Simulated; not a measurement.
# FMg: harmonic frequencies at the relaxed geometry, by script

At which frequencies does FMg vibrate? The task is harmonic frequencies at the relaxed geometry, for FMg. SMILES: [Mg]F.

All numbers are computed with an electronic-structure code through its Python package. Level of theory: PBE+D3(BJ)/def2-SVP.

### Step 1. The system

Bond lengths: Mg1–F2 1.963 Å.

The script holds or builds the structure itself.

### Step 2. Script

File fmg.py:

```python
'''Harmonic frequencies of FMg at its relaxed geometry.'''

import itertools
import warnings

import dft as az
from ase.data import atomic_numbers, covalent_radii
import numpy as np


def main() -> None:
    warnings.simplefilter('ignore', az.DeckWarning)

    system = (
        az.Crystal.molecule()
        .atom('Mg', (0.9813, 0.0, 0.0))
        .atom('F', (-0.9813, 0.0, 0.0))
    )

    calculation = (
        system.calculation()
        .basis(gaussian='def2-SVP')
        .functional('pbe', dispersion='d3bj')
        .spin('collinear', total=1)
    )
    symbols = [site.symbol for site in system.cartesian_sites]
    start = np.array([site.position_ang for site in system.cartesian_sites], dtype=float)
    def progress(event):
        if event['event'] == 'relax_step':
            row = event['data']
            print(f'step {row["step"]:3d}  E = {row["lagrangian_ev"]:.6f} eV  largest force component {row["allowed_force_max_ev_ang"]:.4f} eV/A')


    r = calculation.relax(force_tolerance=0.003).session().plan().execute(on_event=progress).report
    end = np.array(r['positions_ang'])

    # pairs closer than 1.2 times the sum of covalent radii, before or after
    radius = [covalent_radii[atomic_numbers[s]] for s in symbols]
    span = lambda where, i, j: np.linalg.norm(where[i] - where[j])
    bonded = [(i, j) for i, j in itertools.combinations(range(len(symbols)), 2) if min(span(start, i, j), span(end, i, j)) < 1.2 * (radius[i] + radius[j])]
    print('pair        before    after (A)')
    for i, j in bonded:
        print(f'{symbols[i]}{i}-{symbols[j]}{j}'.ljust(10), f'{span(start, i, j):8.4f} {span(end, i, j):8.4f}')

    # same settings at the minimum
    minimum = az.Crystal.molecule()
    for symbol, place in zip(symbols, end):
        minimum = minimum.atom(symbol, place.tolist())
    vibrating = (
        minimum.calculation()
        .basis(gaussian='def2-SVP')
        .functional('pbe', dispersion='d3bj')
        .spin('collinear', total=1)
        .phonons(temperatures=(298.15, 498.15, 100))
    )
    vib = vibrating.run().report['vibrations']
    sums = vib['harmonic_sums']
    modes = [m['omega_inv_cm'] for m in sums['modes_at_gamma'] if m['rigid_motion'] == 'no']
    for number, w in enumerate(modes, start=1):
        print(f'mode {number:2d} {w:9.1f} 1/cm {w / 8065.544 * 1000:8.2f} meV')
    print('imaginary modes:', sum(w < 0 for w in modes), ' zero-point energy:', round(sums['zero_point_energy_ev'], 4), 'eV')
    print('T (K)   F_vib (eV)   S_vib (meV/K)   C_vib (meV/K)')
    for row in zip(sums['temperatures_k'], sums['vibrational_free_energy_ev'], vib['entropy_ev_per_k'], vib['heat_capacity_ev_per_k']):
        print(f'{row[0]:6.1f} {row[1]:11.4f} {1000 * row[2]:13.4f} {1000 * row[3]:15.4f}')


if __name__ == '__main__':
    main()
```

### Step 3. Running it

Launch:

```
$ python fmg.py
```

Q: Predict the main results. Wanted: moves of the relaxation of run 1; energy gained in run 1; last largest force component of run 1; highest frequency; imaginary modes; zero-point energy.

As calculated:

| quantity | value |
| --- | --- |
| runs compared | 2 |
| moves of the relaxation of run 1 | 4 |
| energy gained in run 1 | 0.229 eV |
| last largest force component of run 1 | 0.0001 eV/Å |
| highest frequency | 696 cm⁻¹ |
| imaginary modes | 0 |
| zero-point energy | 0.043 eV |

In words: The relaxed geometry gives a rotational constant B of 0.49919 cm⁻¹ for the commonest isotopes; measured is 0.519273 cm⁻¹ (quoted in “Radiative Decay Rate and Branching Fractions of MgF”, 2023, arxiv:2303.16276), a miss of -3.9 %. Run 1: The relaxation took 4 moves; the largest shift is 0.089 Å. The one frequency is real, so the geometry is a minimum. The values are harmonic; measured fundamentals also hold anharmonic shifts, mostly downward for stretches. What to keep in mind:
- The frequencies are harmonic and unscaled, in a modest basis.
- The species is open-shell (spin multiplicity 2).
- The spin state was assumed, and another may lie lower.

**Sources of the measured values.**

The optical data come from laser-induced fluorescence of MgF in cryogenic buffer gas beams [1][2], with the source cell cooled to 2.7 K in one of the experiments [1]. For ²⁴MgF, the 0–0 origin of A ²Π – X ²Σ⁺, defined as E₀(A) − γ/2, is 834855315.2 ± 20 MHz, the standard deviation of the fit being 3 MHz [1]. The P₁(1)/Q₁₂(1) feature, from X (v=0, N=1) to A ²Π₁/₂ (v=0, J=1/2), lies at 834294.32 ± 0.55 GHz [2]. The two do not conflict: the origin refers to the centre of the spin-orbit pair, and the line to its lower component. The spin-orbit and spin-rotation constants are strongly correlated in the fit, which fixes their sum, A + γ, at 1091346 ± 3 MHz [1]. The B ²Σ⁺ (v=0) state has its origin T₀ at 1114851907 ± 3 MHz, the uncertainty being the standard error of the fit [2].

The v=0 rotational constants are 15496.8125 MHz for X, from earlier millimetre-wave work quoted in [1], 15788.2 ± 0.3 MHz for A [1] and 16066.9 ± 0.8 MHz for B [2]. For A ²Π₁/₂ (v=1), a comparison of three spectral features gives 15430 ± 40 MHz, with the relative laser frequency dominating the uncertainty [2]. This constant is given for the ²Π₁/₂ component alone, whose effective value is lowered by the rotational mixing of the two spin-orbit components, so its difference from the v=0 constant of the whole ²Π state should not be read as a purely vibrational effect.

The ¹⁹F hyperfine constants of X (v=0) are b_F = 214.2 MHz and c = 178.5 MHz, also quoted from the earlier work, which used b = b_F − c/3 [1]. In B (v=0) they are b_F = 443 ± 18 MHz and c = 653 ± 56 MHz [2]. For A (v=0) the fit gives a = 109 ± 6 MHz, d = 135 ± 7 MHz and the combination b_F + 2c/3 = −52 ± 14 MHz [1]; the last is not a Fermi contact term alone.

Stark shifts of rotational lines in the A–X spectrum give permanent electric dipole moments for ²⁴MgF of 2.88 ± 0.20 D in X and 3.20 ± 0.22 D in A [1].

Sources

[1] "Hyperfine resolved optical spectroscopy of the A$^2\Pi \leftarrow $X$^2\Sigma^+$ transition in MgF" (2021, arXiv:2112.06555)
[2] "Spectroscopy of laser cooling transitions in MgF" (2024, arXiv:2403.11785)

From “Radiative Decay Rate and Branching Fractions of MgF”, 2023, arxiv:2303.16276, for the gas of FMg: rotational constant 0.519273 ± 0.000000042 cm⁻¹.

Timing: 3 timed runs behind this (inputs of 2 atoms) took 2 to 5.1 s of wall time each, on one thread of Intel Xeon 6975P-C (Granite Rapids). The hosts were shared with other jobs. The program was a development build.
